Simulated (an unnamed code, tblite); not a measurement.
**Ladder of methods for the band gap of chalcopyrite AgAlS2**

Reference value: 3.6 eV (measured, temperature not stated, no zero-point or thermal correction, direct or pseudo-direct at Γ; as tabulated in Ghosh et al. (2024), arXiv:2401.16805).

```
level (code)                                 value (eV)  cell (Å³/atom)
-------------------------------------------  ----------  --------------
GFN1-xTB (tblite)                                  1.12           20.63
GFN2-xTB (tblite)                                  1.71           22.21
LDA (unnamed code)                                       1.82           20.06
PBEsol (unnamed code)                                    1.82           20.68
r²SCAN (unnamed code)                                    2.51           21.23
r²SCAN+rVV10 (unnamed code)                              2.50           20.96
dielectric-dependent PBEsol hybrid (unnamed code)           ?           20.68
HSE06 (unnamed code)                                        ?           20.68
PBE0 (unnamed code)                                      3.80           20.68
r²SCAN0 (unnamed code)                                      ?           20.68
```

Task: Fill in the missing entries.

Result: 
- dielectric-dependent PBEsol hybrid (unnamed code), value (eV): 3.01
- HSE06 (unnamed code), value (eV): 3.11
- r²SCAN0 (unnamed code), value (eV): 4.14

Differences against the reference: GFN1-xTB -2.48 eV, GFN2-xTB -1.89 eV, LDA -1.78 eV, PBEsol -1.78 eV, r²SCAN -1.09 eV, r²SCAN+rVV10 -1.10 eV, dielectric-dependent PBEsol hybrid -0.59 eV, HSE06 -0.49 eV, PBE0 +0.20 eV, r²SCAN0 +0.54 eV.

Leaving aside GFN1-xTB (doubt noted below), GFN2-xTB (doubt noted below): Once the reference is moved by up to 0.25 eV (a margin picked here for doubts on the reference and the settings, and for temperature and zero-point motion) and values within 0.03 eV count as equal, the nearest can be PBE0 (+0.20 eV) or HSE06 (-0.49 eV). By the same margin the farthest can be PBEsol (-1.78 eV) or LDA (-1.78 eV). Clearly lower measured gaps are also quoted for AgAlS2. Against those HSE06 would be nearer than PBE0, so the order of these two is not settled here.

Density-functional gaps are differences of (generalised) Kohn–Sham levels of a static lattice; semilocal ones lie below quasiparticle gaps as a rule. Measured gaps hold zero-point and thermal shifts unless a correction is named. Levels without +SOC have no spin–orbit coupling; where heavier elements are present it shifts gaps, mostly down, and can invert bands.  GFN1-xTB, GFN2-xTB: the gap is read on the k mesh or supercell of the run alone and can be too large. GFN1-xTB, GFN2-xTB: the method was fitted mainly to molecules. Values are at the level's own relaxed cell; dielectric-dependent PBEsol hybrid at the PBEsol cell; HSE06 at the PBEsol cell; PBE0 at the PBEsol cell; r²SCAN0 at the PBEsol cell. Cutoffs and k meshes differ between the levels. The unnamed code's density-functional and Hartree–Fock values are scalar-relativistic unless marked +SOC, with PAW data made under PBE.

Differences are worked out from the printed values.
